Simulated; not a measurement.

How well do these functionals follow the top wave-function level for SiNH2 (doublet) over vertical spin and charge gaps and displaced geometries?

The runs use an electronic-structure code, Gaussian basis; cc-pVDZ, all electrons in the functionals.

To be run: PBE, r2SCAN, PBE0, B3LYP, BHLYP, at charge 0, doublet; charge 0, quartet; charge 1, singlet; charge 1, triplet; displaced geometry v1; displaced geometry v2 (not every functional at every point).

25 further runs of the same task are left out: 10 for a known fault of the program, 6 that didn't finish, 9 set aside as unsound or not needed.

## (1) The geometry

The geometry is a PBE0/def2-TZVP stationary point (not a proven minimum).

4 atoms, charge 0, spin multiplicity 2.

Atoms are counted from 1 here; the program's logs count them from 0.

Bond lengths: Si1–N2 1.594 Å, Si1–H3 1.515 Å, N2–H4 1.008 Å. Angles: N2–Si1–H3 110.1°, Si1–N2–H4 134.1°.

No dispersion term is added. B3LYP takes the VWN-RPA correlation.

The geometry shown and the zero of energy belong to the point charge 0, doublet. The yardstick, UCCSDT(Q), and other wave-function levels (R restricted, U unrestricted, valence and pair active spaces) come from earlier runs.

## (2) PBE, charge 0, doublet

File in.yaml:

```yaml
crystal:
  periodic: [false, false, false]
  atoms:
    - {symbol: Si, position_ang: [0.000000, -0.122073, 0.533276]}
    - {symbol: N, position_ang: [0.000000, 0.188076, -1.030483]}
    - {symbol: H, position_ang: [0.000000, 1.172580, 1.320024]}
    - {symbol: H, position_ang: [0.000000, -0.384678, -1.859409]}
basis:
  gaussian: {orbitals: cc-pVDZ}
magnetization: {spin_polarized: true, initial_magnetization: 1}
hamiltonian: {xc: {name: PBE}}
output: {orbitals: {seedname: orbitals}}
```

Launch:

```
$ dft run in.yaml --threads 1 --pin off --events-out ev --progress --plain --max-ram 2393MiB
```

The program printed (excerpt; [...] marks lines left out):

```text
Functional definition: PBE
  name "PBE"
  cite "Perdew, Burke & Ernzerhof, Phys. Rev. Lett. 77, 3865 (1996) doi:10.1103/PhysRevLett.77.3865"
  parent pbe
[...]
552 factors; their error is unknown
[...]
mean field -9392.11670307 eV, -345.1539226326 hartree, gradient 1.4e-5 eV, S^2 0.753700; 0 other end points of the search recorded, 0 dependent functions left out
reference -9392.11673165 eV, -345.1539236826 hartree; 12, 11 occupied and 30, 31 virtual orbitals, 552 factors
Total energy: -9392.11673165 eV, -345.1539236826 hartree
```

Wall time 0.99 s (1 thread of Arm Neoverse V1, shared host).

From the report: ⟨S²⟩ of the determinant 0.754 (pure doublet: 0.75).

## (3) PBE, charge 0, quartet

Changes to in.yaml since step 2:

```diff
@@ -9,3 +9,3 @@
   gaussian: {orbitals: cc-pVDZ}
-magnetization: {spin_polarized: true, initial_magnetization: 1}
+magnetization: {spin_polarized: true, initial_magnetization: 3}
 hamiltonian: {xc: {name: PBE}}
```

The command is unchanged.

The program printed (excerpt; [...] marks lines left out):

```text
Functional definition: PBE
  name "PBE"
  cite "Perdew, Burke & Ernzerhof, Phys. Rev. Lett. 77, 3865 (1996) doi:10.1103/PhysRevLett.77.3865"
  parent pbe
[...]
552 factors; their error is unknown
[...]
mean field -9388.46881920 eV, -345.0198653729 hartree, gradient 9.4e-6 eV, S^2 3.754520; 4 other end points of the search recorded, 0 dependent functions left out
reference -9388.46884909 eV, -345.0198664712 hartree; 13, 10 occupied and 29, 32 virtual orbitals, 552 factors
Total energy: -9388.46884909 eV, -345.0198664712 hartree
```

Wall time 1.9 s (1 thread of Arm Neoverse V1, shared host).

From the report: ⟨S²⟩ of the determinant 3.755 (pure quartet: 3.75).

From charge 0, doublet: +3.648 eV.

## (4) PBE, charge 1, singlet

Changes to in.yaml since step 3:

```diff
@@ -9,3 +9,4 @@
   gaussian: {orbitals: cc-pVDZ}
-magnetization: {spin_polarized: true, initial_magnetization: 3}
+total_charge: 1
+magnetization: {spin_polarized: true, initial_magnetization: 0}
 hamiltonian: {xc: {name: PBE}}
```

Launched as before.

The program printed (excerpt; [...] marks lines left out):

```text
Functional definition: PBE
  name "PBE"
  cite "Perdew, Burke & Ernzerhof, Phys. Rev. Lett. 77, 3865 (1996) doi:10.1103/PhysRevLett.77.3865"
  parent pbe
[...]
552 factors; their error is unknown
[...]
mean field -9383.49384648 eV, -344.8370384977 hartree, gradient 6.9e-6 eV, S^2 0.000000; 5 other end points of the search recorded, 0 dependent functions left out
reference -9383.49387145 eV, -344.8370394151 hartree; 11, 11 occupied and 31, 31 virtual orbitals, 552 factors
Total energy: -9383.49387145 eV, -344.8370394151 hartree
```

It took 1.9 s on 1 thread of Arm Neoverse V1, shared host.

From the report: ⟨S²⟩ of the determinant 0.000 (pure singlet: 0.00).

From charge 0, doublet: +8.623 eV.

## (5) PBE, charge 1, triplet

Changes to in.yaml since step 4:

```diff
@@ -10,3 +10,3 @@
 total_charge: 1
-magnetization: {spin_polarized: true, initial_magnetization: 0}
+magnetization: {spin_polarized: true, initial_magnetization: 2}
 hamiltonian: {xc: {name: PBE}}
```

Launched as before.

The program printed (excerpt; [...] marks lines left out):

```text
Functional definition: PBE
  name "PBE"
  cite "Perdew, Burke & Ernzerhof, Phys. Rev. Lett. 77, 3865 (1996) doi:10.1103/PhysRevLett.77.3865"
  parent pbe
[...]
552 factors; their error is unknown
[...]
mean field -9381.78486994 eV, -344.7742347681 hartree, gradient 1.5e-6 eV, S^2 2.004250; 4 other end points of the search recorded, 0 dependent functions left out
reference -9381.78489601 eV, -344.7742357263 hartree; 12, 10 occupied and 30, 32 virtual orbitals, 552 factors
Total energy: -9381.78489601 eV, -344.7742357263 hartree
```

Run time: 3.3 s. Hardware: 1 thread of Arm Neoverse V1, shared host.

From the report: ⟨S²⟩ of the determinant 2.004 (pure triplet: 2.00).

From charge 0, doublet: +10.332 eV.

## (6) PBE, displaced geometry v1

File in.yaml:

```yaml
crystal:
  periodic: [false, false, false]
  atoms:
    - {symbol: Si, position_ang: [0.000459, -0.117484, 0.538594]}
    - {symbol: N, position_ang: [-0.000374, 0.176522, -1.036318]}
    - {symbol: H, position_ang: [0.047590, 1.220336, 1.271576]}
    - {symbol: H, position_ang: [-0.055187, -0.399736, -1.878055]}
basis:
  gaussian: {orbitals: cc-pVDZ}
magnetization: {spin_polarized: true, initial_magnetization: 1}
hamiltonian: {xc: {name: PBE}}
output: {orbitals: {seedname: orbitals}}
```

The command is unchanged.

The program printed (excerpt; [...] marks lines left out):

```text
Functional definition: PBE
  name "PBE"
  cite "Perdew, Burke & Ernzerhof, Phys. Rev. Lett. 77, 3865 (1996) doi:10.1103/PhysRevLett.77.3865"
  parent pbe
[...]
552 factors; their error is unknown
[...]
mean field -9392.13844466 eV, -345.1547216212 hartree, gradient 4.4e-5 eV, S^2 0.753903; 0 other end points of the search recorded, 0 dependent functions left out
reference -9392.13847347 eV, -345.1547226800 hartree; 12, 11 occupied and 30, 31 virtual orbitals, 552 factors
Total energy: -9392.13847347 eV, -345.1547226800 hartree
```

It took 0.96 s on 1 thread of Arm Neoverse V1, shared host.

From the report: ⟨S²⟩ of the determinant 0.754 (pure doublet: 0.75).

From charge 0, doublet: -0.022 eV.

## (7) PBE, displaced geometry v2

File in.yaml:

```yaml
crystal:
  periodic: [false, false, false]
  atoms:
    - {symbol: Si, position_ang: [0.054491, -0.122370, 0.529022]}
    - {symbol: N, position_ang: [-0.110383, 0.196153, -1.023143]}
    - {symbol: H, position_ang: [-0.033763, 1.148233, 1.319184]}
    - {symbol: H, position_ang: [0.049346, -0.464295, -1.842035]}
basis:
  gaussian: {orbitals: cc-pVDZ}
magnetization: {spin_polarized: true, initial_magnetization: 1}
hamiltonian: {xc: {name: PBE}}
output: {orbitals: {seedname: orbitals}}
```

Same command.

The program printed (excerpt; [...] marks lines left out):

```text
Functional definition: PBE
  name "PBE"
  cite "Perdew, Burke & Ernzerhof, Phys. Rev. Lett. 77, 3865 (1996) doi:10.1103/PhysRevLett.77.3865"
  parent pbe
[...]
552 factors; their error is unknown
[...]
mean field -9392.07242468 eV, -345.1522954316 hartree, gradient 8.4e-6 eV, S^2 0.753551; 0 other end points of the search recorded, 0 dependent functions left out
reference -9392.07245305 eV, -345.1522964742 hartree; 12, 11 occupied and 30, 31 virtual orbitals, 552 factors
Total energy: -9392.07245305 eV, -345.1522964742 hartree
```

Run time: 1 s. Hardware: 1 thread of Arm Neoverse V1, shared host.

From the report: ⟨S²⟩ of the determinant 0.754 (pure doublet: 0.75).

From charge 0, doublet: +0.044 eV.

## (8) r2SCAN, charge 0, doublet

File in.yaml:

```yaml
crystal:
  periodic: [false, false, false]
  atoms:
    - {symbol: Si, position_ang: [0.000000, -0.122073, 0.533276]}
    - {symbol: N, position_ang: [0.000000, 0.188076, -1.030483]}
    - {symbol: H, position_ang: [0.000000, 1.172580, 1.320024]}
    - {symbol: H, position_ang: [0.000000, -0.384678, -1.859409]}
basis:
  gaussian: {orbitals: cc-pVDZ}
magnetization: {spin_polarized: true, initial_magnetization: 1}
hamiltonian: {xc: {name: r2SCAN}}
```

Same command.

The program printed (excerpt; [...] marks lines left out):

```text
Functional definition: r2SCAN
  name "r2SCAN"
  cite "Furness, Kaplan, Ning, Perdew & Sun, J. Phys. Chem. Lett. 11, 8208 (2020) doi:10.1021/acs.jpclett.0c02405"
  cite "Furness, Kaplan, Ning, Perdew & Sun, J. Phys. Chem. Lett. 11, 9248 (2020) doi:10.1021/acs.jpclett.0c03077"
  parent r2scan
[...]
552 factors; their error is unknown
[...]
mean field -9396.37240205 eV, -345.3103166852 hartree, gradient 1.9e-5 eV, S^2 0.759133; 0 other end points of the search recorded, 0 dependent functions left out
reference -9396.37241070 eV, -345.3103170032 hartree; 12, 11 occupied and 30, 31 virtual orbitals, 552 factors
Total energy: -9396.37241070 eV, -345.3103170032 hartree
```

It took 2.6 s on 1 thread of Arm Neoverse V1, shared host.

From the report: ⟨S²⟩ of the determinant 0.759 (pure doublet: 0.75).

## (9) r2SCAN, charge 0, quartet

Changes to in.yaml since step 8:

```diff
@@ -9,3 +9,4 @@
   gaussian: {orbitals: cc-pVDZ}
-magnetization: {spin_polarized: true, initial_magnetization: 1}
+magnetization: {spin_polarized: true, initial_magnetization: 3}
 hamiltonian: {xc: {name: r2SCAN}}
+output: {forces: true}
```

The command is unchanged.

The program printed:

```text
Functional definition: r2SCAN
  name "r2SCAN"
  cite "Furness, Kaplan, Ning, Perdew & Sun, J. Phys. Chem. Lett. 11, 8208 (2020) doi:10.1021/acs.jpclett.0c02405"
  cite "Furness, Kaplan, Ning, Perdew & Sun, J. Phys. Chem. Lett. 11, 9248 (2020) doi:10.1021/acs.jpclett.0c03077"
  parent r2scan
  parameter k0 = 0.174
  parameter k1 = 0.065
  parameter a1 = 4.9479
  exchange = r2scan_x(k0 = k0, k1 = k1, a1 = a1)
  correlation = r2scan_c
552 factors; their error is unknown
mean field evaluation 1: about -9390.2556 eV, gradient 2.5e1 eV
mean field evaluation 2: about -9384.2455 eV, gradient 4.1e1 eV
mean field evaluation 4: about -9393.0674 eV, gradient 9.6e-1 eV
mean field evaluation 8: about -9393.0635 eV, gradient 2.1e-2 eV
mean field evaluation 16: about -9393.0635 eV, gradient 1.8e-5 eV
mean field -9393.06345860 eV, -345.1887152565 hartree, gradient 1.9e-5 eV, S^2 3.759799; 1 other end points of the search recorded, 0 dependent functions left out
the calculation of the forces begins
reference -9393.06346778 eV, -345.1887155938 hartree; 13, 10 occupied and 29, 32 virtual orbitals, 552 factors
Total energy: -9393.06346778 eV, -345.1887155938 hartree
Atom 0 at     0.000000    -0.122073     0.533276 Å, force     0.000000    -1.282426     7.635666 eV/Å
Atom 1 at     0.000000     0.188076    -1.030483 Å, force    -0.000000     1.836541    -7.266161 eV/Å
Atom 2 at     0.000000     1.172580     1.320024 Å, force    -0.000000    -0.175581     0.033537 eV/Å
Atom 3 at     0.000000    -0.384678    -1.859409 Å, force     0.000000    -0.378534    -0.403041 eV/Å
Dipole moment:    -0.000000    -0.175636    -0.369616 e Å
```

Run time: 3 s. Hardware: 1 thread of Arm Neoverse V1, shared host.

From the report: ⟨S²⟩ of the determinant 3.760 (pure quartet: 3.75).

From charge 0, doublet: +3.309 eV.

## (10) r2SCAN, charge 1, singlet

Changes to in.yaml since step 9:

```diff
@@ -9,3 +9,4 @@
   gaussian: {orbitals: cc-pVDZ}
-magnetization: {spin_polarized: true, initial_magnetization: 3}
+total_charge: 1
+magnetization: {spin_polarized: true, initial_magnetization: 0}
 hamiltonian: {xc: {name: r2SCAN}}
```

The command is unchanged.

The program printed:

```text
Functional definition: r2SCAN
  name "r2SCAN"
  cite "Furness, Kaplan, Ning, Perdew & Sun, J. Phys. Chem. Lett. 11, 8208 (2020) doi:10.1021/acs.jpclett.0c02405"
  cite "Furness, Kaplan, Ning, Perdew & Sun, J. Phys. Chem. Lett. 11, 9248 (2020) doi:10.1021/acs.jpclett.0c03077"
  parent r2scan
  parameter k0 = 0.174
  parameter k1 = 0.065
  parameter a1 = 4.9479
  exchange = r2scan_x(k0 = k0, k1 = k1, a1 = a1)
  correlation = r2scan_c
552 factors; their error is unknown
mean field evaluation 1: about -9360.1756 eV, gradient 7.3e1 eV
mean field evaluation 2: about -9249.2269 eV, gradient 1.2e2 eV
mean field evaluation 4: about -9379.5348 eV, gradient 3.6e1 eV
mean field evaluation 8: about -9387.5368 eV, gradient 2.0e-1 eV
mean field evaluation 16: about -9387.5246 eV, gradient 2.1e-5 eV
mean field evaluation 32: about -9386.6606 eV, gradient 5.3e0 eV
mean field -9387.53345989 eV, -344.9854915521 hartree, gradient 2.5e-5 eV, S^2 0.152930; 4 other end points of the search recorded, 0 dependent functions left out
the calculation of the forces begins
reference -9387.53346882 eV, -344.9854918803 hartree; 11, 11 occupied and 31, 31 virtual orbitals, 552 factors
Total energy: -9387.53346882 eV, -344.9854918803 hartree
Atom 0 at     0.000000    -0.122073     0.533276 Å, force    -0.000000     1.526134    -0.170026 eV/Å
Atom 1 at     0.000000     0.188076    -1.030483 Å, force     0.000000    -1.029475     0.899553 eV/Å
Atom 2 at     0.000000     1.172580     1.320024 Å, force     0.000000    -0.495131     0.483794 eV/Å
Atom 3 at     0.000000    -0.384678    -1.859409 Å, force     0.000000    -0.001528    -1.213321 eV/Å
Dipole moment:    -0.000000    -0.246600     0.394645 e Å
```

It took 7.5 s on 1 thread of Arm Neoverse V1, shared host.

From the report: ⟨S²⟩ of the determinant 0.153 (pure singlet: 0.00).

From charge 0, doublet: +8.839 eV.

## (11) r2SCAN, charge 1, triplet

Changes to in.yaml since step 10:

```diff
@@ -10,3 +10,3 @@
 total_charge: 1
-magnetization: {spin_polarized: true, initial_magnetization: 0}
+magnetization: {spin_polarized: true, initial_magnetization: 2}
 hamiltonian: {xc: {name: r2SCAN}}
```

Same command.

The program printed:

```text
Functional definition: r2SCAN
  name "r2SCAN"
  cite "Furness, Kaplan, Ning, Perdew & Sun, J. Phys. Chem. Lett. 11, 8208 (2020) doi:10.1021/acs.jpclett.0c02405"
  cite "Furness, Kaplan, Ning, Perdew & Sun, J. Phys. Chem. Lett. 11, 9248 (2020) doi:10.1021/acs.jpclett.0c03077"
  parent r2scan
  parameter k0 = 0.174
  parameter k1 = 0.065
  parameter a1 = 4.9479
  exchange = r2scan_x(k0 = k0, k1 = k1, a1 = a1)
  correlation = r2scan_c
552 factors; their error is unknown
mean field evaluation 1: about -9355.2814 eV, gradient 7.4e1 eV
mean field evaluation 2: about -9200.5166 eV, gradient 1.2e2 eV
mean field evaluation 4: about -9377.4802 eV, gradient 3.4e1 eV
mean field evaluation 8: about -9386.1915 eV, gradient 2.0e-1 eV
mean field evaluation 16: about -9386.1803 eV, gradient 4.8e-4 eV
mean field evaluation 32: about -9380.5957 eV, gradient 1.5e1 eV
mean field -9386.18033371 eV, -344.9357650825 hartree, gradient 4.1e-8 eV, S^2 2.009306; 4 other end points of the search recorded, 0 dependent functions left out
the calculation of the forces begins
reference -9386.18034271 eV, -344.9357654131 hartree; 12, 10 occupied and 30, 32 virtual orbitals, 552 factors
Total energy: -9386.18034271 eV, -344.9357654131 hartree
Atom 0 at     0.000000    -0.122073     0.533276 Å, force    -0.000000    -0.945905     5.319609 eV/Å
Atom 1 at     0.000000     0.188076    -1.030483 Å, force     0.000000     1.449231    -4.410166 eV/Å
Atom 2 at     0.000000     1.172580     1.320024 Å, force     0.000000    -0.004071     0.034736 eV/Å
Atom 3 at     0.000000    -0.384678    -1.859409 Å, force     0.000000    -0.499255    -0.944180 eV/Å
Dipole moment:    -0.000000    -0.202594     0.030449 e Å
```

Wall time 12 s (1 thread of Arm Neoverse V1, shared host).

From the report: ⟨S²⟩ of the determinant 2.009 (pure triplet: 2.00).

From charge 0, doublet: +10.192 eV.

## (12) r2SCAN, displaced geometry v1

File in.yaml:

```yaml
crystal:
  periodic: [false, false, false]
  atoms:
    - {symbol: Si, position_ang: [0.000459, -0.117484, 0.538594]}
    - {symbol: N, position_ang: [-0.000374, 0.176522, -1.036318]}
    - {symbol: H, position_ang: [0.047590, 1.220336, 1.271576]}
    - {symbol: H, position_ang: [-0.055187, -0.399736, -1.878055]}
basis:
  gaussian: {orbitals: cc-pVDZ}
magnetization: {spin_polarized: true, initial_magnetization: 1}
hamiltonian: {xc: {name: r2SCAN}}
```

Same command.

The program printed (excerpt; [...] marks lines left out):

```text
Functional definition: r2SCAN
  name "r2SCAN"
  cite "Furness, Kaplan, Ning, Perdew & Sun, J. Phys. Chem. Lett. 11, 8208 (2020) doi:10.1021/acs.jpclett.0c02405"
  cite "Furness, Kaplan, Ning, Perdew & Sun, J. Phys. Chem. Lett. 11, 9248 (2020) doi:10.1021/acs.jpclett.0c03077"
  parent r2scan
[...]
552 factors; their error is unknown
[...]
mean field -9396.38261039 eV, -345.3106918351 hartree, gradient 4.9e-5 eV, S^2 0.759850; 0 other end points of the search recorded, 0 dependent functions left out
reference -9396.38261908 eV, -345.3106921545 hartree; 12, 11 occupied and 30, 31 virtual orbitals, 552 factors
Total energy: -9396.38261908 eV, -345.3106921545 hartree
```

Wall time 2.5 s (1 thread of Arm Neoverse V1, shared host).

From the report: ⟨S²⟩ of the determinant 0.760 (pure doublet: 0.75).

From charge 0, doublet: -0.010 eV.

## (13) r2SCAN, displaced geometry v2

File in.yaml:

```yaml
crystal:
  periodic: [false, false, false]
  atoms:
    - {symbol: Si, position_ang: [0.054491, -0.122370, 0.529022]}
    - {symbol: N, position_ang: [-0.110383, 0.196153, -1.023143]}
    - {symbol: H, position_ang: [-0.033763, 1.148233, 1.319184]}
    - {symbol: H, position_ang: [0.049346, -0.464295, -1.842035]}
basis:
  gaussian: {orbitals: cc-pVDZ}
magnetization: {spin_polarized: true, initial_magnetization: 1}
hamiltonian: {xc: {name: r2SCAN}}
```

Launched as before.

The program printed (excerpt; [...] marks lines left out):

```text
Functional definition: r2SCAN
  name "r2SCAN"
  cite "Furness, Kaplan, Ning, Perdew & Sun, J. Phys. Chem. Lett. 11, 8208 (2020) doi:10.1021/acs.jpclett.0c02405"
  cite "Furness, Kaplan, Ning, Perdew & Sun, J. Phys. Chem. Lett. 11, 9248 (2020) doi:10.1021/acs.jpclett.0c03077"
  parent r2scan
[...]
552 factors; their error is unknown
[...]
mean field -9396.31295637 eV, -345.3081320969 hartree, gradient 5.2e-5 eV, S^2 0.758671; 0 other end points of the search recorded, 0 dependent functions left out
reference -9396.31296503 eV, -345.3081324151 hartree; 12, 11 occupied and 30, 31 virtual orbitals, 552 factors
Total energy: -9396.31296503 eV, -345.3081324151 hartree
```

Run time: 2.6 s. Hardware: 1 thread of Arm Neoverse V1, shared host.

From the report: ⟨S²⟩ of the determinant 0.759 (pure doublet: 0.75).

From charge 0, doublet: +0.059 eV.

## (14) PBE0, charge 0, doublet

File in.yaml:

```yaml
crystal:
  periodic: [false, false, false]
  atoms:
    - {symbol: Si, position_ang: [0.000000, -0.122073, 0.533276]}
    - {symbol: N, position_ang: [0.000000, 0.188076, -1.030483]}
    - {symbol: H, position_ang: [0.000000, 1.172580, 1.320024]}
    - {symbol: H, position_ang: [0.000000, -0.384678, -1.859409]}
basis:
  gaussian: {orbitals: cc-pVDZ}
magnetization: {spin_polarized: true, initial_magnetization: 1}
hamiltonian: {xc: {name: PBE0}}
output: {orbitals: {seedname: orbitals}}
```

Launched as before.

The program printed (excerpt; [...] marks lines left out):

```text
Functional definition: PBE0
  name "PBE0"
  cite "Adamo & Barone, J. Chem. Phys. 110, 6158 (1999) doi:10.1063/1.478522"
  cite "Perdew, Burke & Ernzerhof, Phys. Rev. Lett. 77, 3865 (1996) doi:10.1103/PhysRevLett.77.3865"
  parent pbe
[...]
407 factors; integrals over basis functions are off by at most 1.3e-3 eV
[...]
mean field -9392.75238064 eV, -345.1772833522 hartree, gradient 1.1e-5 eV, S^2 0.758994; 0 other end points of the search recorded, 0 dependent functions left out
reference -9392.75240169 eV, -345.1772841259 hartree; 12, 11 occupied and 30, 31 virtual orbitals, 407 factors
Total energy: -9392.75240169 eV, -345.1772841259 hartree
```

Wall time 1.4 s (1 thread of Arm Neoverse V1, shared host).

From the report: ⟨S²⟩ of the determinant 0.759 (pure doublet: 0.75).

(Part 1 of 3 ends here.)
